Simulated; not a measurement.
# C₃H₄S: one molecule under many settings, part 2 of 2

Gaussian basis; the settings change from run to run.

### Step 7. HSE06/STO-3G

Options: D3(BJ) dispersion.

in.yaml reads:

```yaml
crystal:
  periodic: [false, false, false]
  atoms:
    - {symbol: C, position_ang: [2.090464, -0.366902, 0.842445]}
    - {symbol: C, position_ang: [0.934229, -0.636050, 0.632167]}
    - {symbol: S, position_ang: [-0.661626, -1.072543, 0.378239]}
    - {symbol: C, position_ang: [-1.243855, 0.336983, -0.590793]}
    - {symbol: H, position_ang: [3.110792, -0.128155, 1.027344]}
    - {symbol: H, position_ang: [-1.157020, 1.256949, -0.015043]}
    - {symbol: H, position_ang: [-0.686657, 0.414583, -1.522927]}
    - {symbol: H, position_ang: [-2.294127, 0.138134, -0.807333]}
basis:
  gaussian: {orbitals: STO-3G}
hamiltonian: {xc: {name: HSE06}, dispersion: d3bj}
output: {forces: true}
```

The run is started by

```bash
> dft run in.yaml --threads 2 --pin off --events-out ev --progress --plain --max-ram 4352MiB
```

The log of the run, shortened:

```text
Functional definition: HSE06
  name "HSE06"
  cite "Heyd, Scuseria & Ernzerhof, J. Chem. Phys. 118, 8207 (2003) doi:10.1063/1.1564060"
  cite "Krukau, Vydrov, Izmaylov & Scuseria, J. Chem. Phys. 125, 224106 (2006) doi:10.1063/1.2404663"
  cite "Heyd & Scuseria, J. Chem. Phys. 120, 7274 (2004) doi:10.1063/1.1668634"
  cite "Ernzerhof & Perdew, J. Chem. Phys. 109, 3313 (1998) doi:10.1063/1.476928"
  cite "Perdew, Burke & Ernzerhof, Phys. Rev. Lett. 77, 3865 (1996) doi:10.1103/PhysRevLett.77.3865"
  parent pbe
[...]
  # The whole range is PBE's own exchange, as in plane waves. The composition of these papers is wPBEh.
[...]
354 factors; integrals over basis functions are off by at most 2.9e-5 eV
63 factors; integrals over basis functions are off by at most 2.0e-7 eV
[...]
mean field -13843.23887875 eV, -508.7296455097 hartree, gradient 8.2e-6 eV, S^2 0.000000; 0 other end points of the search recorded, 0 dependent functions left out
[...]
reference -13843.23889981 eV, -508.7296462838 hartree; 19, 19 occupied and 9, 9 virtual orbitals, 354 factors
Total energy: -13843.34342899 eV, -508.7334876601 hartree
Atom 0 at     2.090464    -0.366902     0.842445 Å, force    -0.816505    -0.193752    -0.146390 eV/Å
Atom 1 at     0.934229    -0.636050     0.632167 Å, force     1.480766     0.555313     0.151618 eV/Å
Atom 2 at    -0.661626    -1.072543     0.378239 Å, force    -1.172300    -1.049678     0.220749 eV/Å
Atom 3 at    -1.243855     0.336983    -0.590793 Å, force     0.077248    -0.167635     0.117687 eV/Å
Atom 4 at     3.110792    -0.128155     1.027344 Å, force     0.578096     0.127447     0.109100 eV/Å
Atom 5 at    -1.157020     1.256949    -0.015043 Å, force    -0.006488     0.423086     0.023670 eV/Å
Atom 6 at    -0.686657     0.414583    -1.522927 Å, force     0.109544     0.215370    -0.348189 eV/Å
Atom 7 at    -2.294127     0.138134    -0.807333 Å, force    -0.250360     0.089849    -0.128245 eV/Å
Dipole moment:    -0.162044     0.161270    -0.140635 e Å
```

Wall time 0.7 s (2 threads of Arm Neoverse V1, shared host).

Largest force 1.589 eV/Å, dipole 1.29 D.

### Step 8. HSE06/x2c-TZVPPall

Changes to in.yaml since step 7:

```diff
@@ -12,4 +12,4 @@
 basis:
-  gaussian: {orbitals: STO-3G}
-hamiltonian: {xc: {name: HSE06}, dispersion: d3bj}
+  gaussian: {orbitals: x2c-TZVPPall}
+hamiltonian: {xc: {name: HSE06}}
 output: {forces: true}
```

Launched as before.

The log of the run, shortened:

```text
Functional definition: HSE06
  name "HSE06"
  cite "Heyd, Scuseria & Ernzerhof, J. Chem. Phys. 118, 8207 (2003) doi:10.1063/1.1564060"
  cite "Krukau, Vydrov, Izmaylov & Scuseria, J. Chem. Phys. 125, 224106 (2006) doi:10.1063/1.2404663"
  cite "Heyd & Scuseria, J. Chem. Phys. 120, 7274 (2004) doi:10.1063/1.1668634"
  cite "Ernzerhof & Perdew, J. Chem. Phys. 109, 3313 (1998) doi:10.1063/1.476928"
  cite "Perdew, Burke & Ernzerhof, Phys. Rev. Lett. 77, 3865 (1996) doi:10.1103/PhysRevLett.77.3865"
  parent pbe
[...]
  # The whole range is PBE's own exchange, as in plane waves. The composition of these papers is wPBEh.
[...]
1083 factors; their error is unknown
91 factors; integrals over basis functions are off by at most 5.7e-7 eV
[...]
mean field -14033.74991669 eV, -515.7307970209 hartree, gradient 1.8e-5 eV, S^2 0.000000; 0 other end points of the search recorded, 0 dependent functions left out
[...]
reference -14033.74995419 eV, -515.7307983991 hartree; 19, 19 occupied and 172, 172 virtual orbitals, 1083 factors
Total energy: -14033.74995419 eV, -515.7307983991 hartree
Relativity: scalar
Atom 0 at     2.090464    -0.366902     0.842445 Å, force     0.061169     0.011295     0.012816 eV/Å
Atom 1 at     0.934229    -0.636050     0.632167 Å, force    -0.014163    -0.002128    -0.003256 eV/Å
Atom 2 at    -0.661626    -1.072543     0.378239 Å, force    -0.005994    -0.026809     0.013113 eV/Å
Atom 3 at    -1.243855     0.336983    -0.590793 Å, force    -0.017128     0.043063    -0.029433 eV/Å
Atom 4 at     3.110792    -0.128155     1.027344 Å, force    -0.024950    -0.007251    -0.003754 eV/Å
Atom 5 at    -1.157020     1.256949    -0.015043 Å, force    -0.004958    -0.019835    -0.014199 eV/Å
Atom 6 at    -0.686657     0.414583    -1.522927 Å, force    -0.015436    -0.001008     0.019477 eV/Å
Atom 7 at    -2.294127     0.138134    -0.807333 Å, force     0.021462     0.002673     0.005236 eV/Å
Dipole moment:    -0.111953     0.259501    -0.179886 e Å
```

It took 4.3 s on 2 threads of Arm Neoverse V1, shared host.

Largest force 0.064 eV/Å, dipole 1.61 D.

### Step 9. rPW86-PBE/cc-pVTZ

Set apart from the defaults: charge +1, multiplicity 2.

Changes to in.yaml since step 8:

```diff
@@ -12,4 +12,5 @@
 basis:
-  gaussian: {orbitals: x2c-TZVPPall}
-hamiltonian: {xc: {name: HSE06}}
-output: {forces: true}
+  gaussian: {orbitals: cc-pVTZ}
+total_charge: 1
+magnetization: {spin_polarized: true, initial_magnetization: 1}
+hamiltonian: {xc: {name: rPW86-PBE}}
```

The command is unchanged.

The log of the run:

```text
Functional definition: rPW86-PBE
  name "rPW86-PBE"
  cite "Murray, Lee & Langreth, J. Chem. Theory Comput. 5, 2754 (2009) doi:10.1021/ct900365q"
  cite "Perdew, Burke & Ernzerhof, Phys. Rev. Lett. 77, 3865 (1996) doi:10.1103/PhysRevLett.77.3865"
  parent pbe
  exchange = rpw86_x
  correlation = pbe_c
1000 factors; their error is unknown
mean field evaluation 1: about -13998.0094 eV, gradient 6.8e1 eV
mean field evaluation 2: about -13944.2806 eV, gradient 1.1e2 eV
mean field evaluation 4: about -14013.9093 eV, gradient 3.0e1 eV
mean field evaluation 8: about -14019.5788 eV, gradient 2.6e-1 eV
mean field evaluation 16: about -14019.5527 eV, gradient 3.1e-3 eV
mean field -14019.55272383 eV, -515.2090598067 hartree, gradient 3.1e-5 eV, S^2 0.757139; 1 other end points of the search recorded, 0 dependent functions left out
reference -14019.55281953 eV, -515.2090633234 hartree; 19, 18 occupied and 161, 162 virtual orbitals, 1000 factors
Total energy: -14019.55281953 eV, -515.2090633234 hartree
```

It took 11 s on 2 threads of Arm Neoverse V1, shared host.

⟨S²⟩ 0.757.

### Step 10. B2PLYP/aug-pcseg-2

Options: a point charge of 0.50 e beside it, high accuracy.

Changes to in.yaml since step 9:

```diff
@@ -12,5 +12,5 @@
 basis:
-  gaussian: {orbitals: cc-pVTZ}
-total_charge: 1
-magnetization: {spin_polarized: true, initial_magnetization: 1}
-hamiltonian: {xc: {name: rPW86-PBE}}
+  gaussian: {orbitals: aug-pcseg-2, point_charges: [{charge: 0.50, position_ang: [5.946, -0.007, -0.410]}]}
+hamiltonian: {xc: {name: B2PLYP}}
+accuracy: high
+output: {forces: true}
```

Same command.

The log of the run, shortened:

```text
Functional definition: B2PLYP
  name "B2PLYP"
  cite "Grimme, J. Chem. Phys. 124, 034108 (2006) doi:10.1063/1.2148954"
  cite "Becke, Phys. Rev. A 38, 3098 (1988) doi:10.1103/PhysRevA.38.3098"
  cite "Lee, Yang & Parr, Phys. Rev. B 37, 785 (1988) doi:10.1103/PhysRevB.37.785"
[...]
4109 factors; integrals over basis functions are off by at most 3.9e-9 eV
[...]
mean field -13998.89665504 eV, -514.4499632799 hartree, gradient 7.0e-8 eV, S^2 0.000000; 0 other end points of the search recorded, 0 dependent functions left out
8 core orbitals not correlated: weight in the atoms' cores, before any rotation towards them, 1.000 or more for the frozen orbitals, at most 0.000 for the correlated occupied ones
reference -13998.89668671 eV, -514.4499644436 hartree; 11, 11 occupied and 261, 261 virtual orbitals, 4109 factors
second order -21.91411906 eV of doubles, -0.00000000 eV of singles
[...]
Total energy: -14004.81349886 eV, -514.6674032794 hartree
Atom 0 at     2.090464    -0.366902     0.842445 Å, force     0.779726     0.164156     0.061758 eV/Å
Atom 1 at     0.934229    -0.636050     0.632167 Å, force    -0.254380    -0.044994    -0.078169 eV/Å
Atom 2 at    -0.661626    -1.072543     0.378239 Å, force    -0.168700    -0.281380     0.107306 eV/Å
Atom 3 at    -1.243855     0.336983    -0.590793 Å, force    -0.103797     0.301223    -0.192258 eV/Å
Atom 4 at     3.110792    -0.128155     1.027344 Å, force    -0.282660    -0.031064     0.071321 eV/Å
Atom 5 at    -1.157020     1.256949    -0.015043 Å, force    -0.025243    -0.110795    -0.073995 eV/Å
Atom 6 at    -0.686657     0.414583    -1.522927 Å, force    -0.083743    -0.007413     0.104857 eV/Å
Atom 7 at    -2.294127     0.138134    -0.807333 Å, force     0.135523     0.024292     0.028454 eV/Å
Dipole moment:    -0.298672     0.245400    -0.180246 e Å
```

Run time: 1.9 min. Hardware: 2 threads of Arm Neoverse V1, shared host; peak memory 2.2 GiB.

Largest force 0.799 eV/Å, dipole 2.05 D.

### Step 11. The runs in one table

```csv
level,charge,multiplicity,geometry,functions,energy (eV),time
HSE06/def2-TZVPD,0,1,shaken,193,-14002.652,3.3 s
PBE/def2-TZVPD,0,1,relaxed,193,-14002.107,5.5 s
PBEsol/def2-mTZVPP,0,3,shaken,104,-13958.277,4.5 s
SPW92/aug-pcseg-2,0,1,"shaken, point charge",280,-13942.658,2.5 s
B3LYP5/def2-TZVP,0,1,shaken,154,-14007.122,2.7 s
HSE06/STO-3G,0,1,relaxed,28,-13843.343,0.7 s
HSE06/x2c-TZVPPall,0,1,relaxed,191,-14033.750,4.3 s
rPW86-PBE/cc-pVTZ,1,2,relaxed,180,-14019.553,11 s
B2PLYP/aug-pcseg-2,0,1,"relaxed, point charge",280,-14004.813,1.9 min
```

### Step 12. Summary of results

This closing draws on all 2 parts.

| quantity | value |
| --- | --- |
| runs | 9 |
| quickest | HSE06/STO-3G, 0.7 s |
| slowest | B2PLYP/aug-pcseg-2, 1.9 min |
| spread of total energies, same state and geometry | 190.4 eV |
| dipole, same state and geometry | 1.29 to 1.61 D |

**Reading.** B2PLYP/aug-pcseg-2 took 159 times as long as HSE06/STO-3G. The jobs differ in tasks and options as well as level. Total energies at one charge and spin differ by 190 eV between levels, so only differences within one level mean anything. Some of these runs are scalar-relativistic and others not, which shifts the totals of all-electron atoms past neon by eV; core potentials, where a basis has them, take the core out of the total altogether. At the PBE0-D4/def2-TZVP geometry and in the same state, runs without warnings or point charges leave forces up to 1.59 eV/Å (HSE06/STO-3G), against 7.2 eV/Å where the atoms were moved.
